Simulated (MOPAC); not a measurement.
Job for MOPAC: PM6 on SiF4 (SMILES F[Si](F)(F)F).

```
PM6 1SCF PRECISE CHARGE=0 THREADS=1
F4Si

F     -0.35796307 1     1.49476318 1     3.75354705 1
Si    -0.02952351 1    -0.02391539 1     3.94813233 1
F     -1.30281364 1    -0.89580062 1     3.68194004 1
F      1.11883824 1    -0.44865347 1     2.96404178 1
F      0.45610242 1    -0.25997971 1     5.42066693 1
```

The log:

```
*******************************************************************************
 **                                                                           **
 **                              MOPAC v23.2.5                                **
 **                                                                           **
 *******************************************************************************
 ** MOPAC's Digital Object Identifier: https://doi.org/10.5281/zenodo.6511958 **
 **                                                                           **
 ** Please cite the open-source release paper for use of this MOPAC version:  **
 ** J. E. Moussa and J. J. P. Stewart (2026)                                  **
 ** MOPAC: An open-source semiempirical molecular orbital program             **
 ** J. Open Source Softw., 11(119), 8025, https://doi.org/10.21105/joss.08025 **
 *******************************************************************************

                              PM6 CALCULATION RESULTS

 *******************************************************************************
 *  PM6        - The PM6 Hamiltonian to be used
 *
 *
 *
 *                 CHARGE ON SYSTEM = 0
 *
 *
 *
 *  PRECISE    - TIGHTER CRITERIA TO BE USED
 *  1SCF       - DO 1 SCF AND THEN STOP
 *  THREADS=1  - MULTI-THREADING NOT USED
 *  T=         - A TIME OF 172800.0 SECONDS REQUESTED
 *  DUMP=N     - RESTART FILE WRITTEN EVERY 7200.0 SECONDS REQUESTED
 *******************************************************************************
PM6 1SCF PRECISE CHARGE=0 THREADS=1
 F4Si

   ATOM   CHEMICAL          X               Y               Z
  NUMBER   SYMBOL      (ANGSTROMS)     (ANGSTROMS)     (ANGSTROMS)

     1       F         -0.35796307  *   1.49476318  *   3.75354705  *
     2      Si         -0.02952351  *  -0.02391539  *   3.94813233  *
     3       F         -1.30281364  *  -0.89580062  *   3.68194004  *
     4       F          1.11883824  *  -0.44865347  *   2.96404178  *
     5       F          0.45610242  *  -0.25997971  *   5.42066693  *



          CARTESIAN COORDINATES

    NO.       ATOM           X           Y           Z

     1         F         -0.3580      1.4948      3.7535
     2        Si         -0.0295     -0.0239      3.9481
     3         F         -1.3028     -0.8958      3.6819
     4         F          1.1188     -0.4487      2.9640
     5         F          0.4561     -0.2600      5.4207

 General Reference for PM6:
 "Optimization of Parameters for Semiempirical Methods V: Modification of NDDO Approximations
 and Application to 70 Elements", J. J. P. Stewart, J. Mol. Mod., 13, 1173-1213 (2007)
 URL: https://link.springer.com/article/10.1007/s00894-007-0233-4

           Empirical Formula: F4 Si  =     5 atoms



      MOLECULAR POINT GROUP   :   C3v


      RHF CALCULATION, NO. OF DOUBLY OCCUPIED LEVELS = 16


 -------------------------------------------------------------------------------
 PM6 1SCF PRECISE CHARGE=0 THREADS=1
 F4Si



     1SCF WAS SPECIFIED, SO BFGS WAS NOT USED
     SCF FIELD WAS ACHIEVED


                              PM6 CALCULATION
                                                       MOPAC v23.2.5 Linux




          FINAL HEAT OF FORMATION =       -374.86214 KCAL/MOL =   -1568.42318 KJ/MOL


          COSMO AREA              =         96.59 SQUARE ANGSTROMS
          COSMO VOLUME            =         83.11 CUBIC ANGSTROMS

          IONIZATION POTENTIAL    =         15.315267 EV
          HOMO LUMO ENERGIES (EV) =        -15.315  0.061
          NO. OF FILLED LEVELS    =         16
          MOLECULAR WEIGHT        =        104.0791         POINT GROUP:  C3v

          MOLECULAR DIMENSIONS (Angstroms)

            Atom       Atom       Distance
            F     3    F     1     2.57151
            F     4    F     5     2.55144
            F     1    F     4     1.80832


          SCF CALCULATIONS        =          1





   ATOM   CHEMICAL          X               Y               Z
  NUMBER   SYMBOL      (ANGSTROMS)     (ANGSTROMS)     (ANGSTROMS)

     1       F         -0.35796307  *   1.49476318  *   3.75354705  *
     2      Si         -0.02952351  *  -0.02391539  *   3.94813233  *
     3       F         -1.30281364  *  -0.89580062  *   3.68194004  *
     4       F          1.11883824  *  -0.44865347  *   2.96404178  *
     5       F          0.45610242  *  -0.25997971  *   5.42066693  *

                             CARTESIAN COORDINATES

   1    F       -0.357963070     1.494763180     3.753547050
   2   Si       -0.029523510    -0.023915390     3.948132330
   3    F       -1.302813640    -0.895800620     3.681940040
   4    F        1.118838240    -0.448653470     2.964041780
   5    F        0.456102420    -0.259979710     5.420666930


           Empirical Formula: F4 Si  =     5 atoms



      MOLECULAR POINT GROUP   :   C3v


                  EIGENVALUES
 -41.66999 -41.63868 -41.60678 -41.00598 -18.24421 -16.78765 -16.78673 -16.69563
 -16.69486 -16.67650 -15.94059 -15.93014 -15.90802 -15.33089 -15.32318 -15.31527
   0.06115   0.67171   0.67557   1.12530   1.14620   1.15059   3.94307   3.94723
   3.95295


              NET ATOMIC CHARGES AND DIPOLE CONTRIBUTIONS

  ATOM NO.   TYPE          CHARGE      No. of ELECS.   s-Pop       p-Pop       d-Pop
    1          F          -0.234184        7.2342     1.93034     5.30384
    2         Si           0.938489        3.0615     0.74228     0.80196     1.51727
    3          F          -0.234203        7.2342     1.93035     5.30385
    4          F          -0.236396        7.2364     1.93124     5.30516
    5          F          -0.233706        7.2337     1.93086     5.30285
 DIPOLE           X         Y         Z       TOTAL
 POINT-CHG.    -0.047     0.020    -0.017     0.054
 HYBRID        -0.019     0.008    -0.023     0.031
 SUM           -0.066     0.028    -0.041     0.083


          ATOMIC ORBITAL ELECTRON POPULATIONS

     Atom    s        px        py        pz      x^2-y^2     xz        z^2       yz        xy
    1  F   1.93034   1.85533   1.58525   1.86327
    2 Si   0.74228   0.26759   0.26770   0.26667   0.30959   0.31710   0.33382   0.24684   0.30993
    3  F   1.93035   1.67059   1.77396   1.85930
    4  F   1.93124   1.70603   1.84771   1.75141
    5  F   1.93086   1.83940   1.86231   1.60114

 **********************
 *                    *
 * JOB ENDED NORMALLY *
 *                    *
 **********************




 == MOPAC DONE ==
```

The run finished.

Cost: around 0.020 core-seconds (rough).
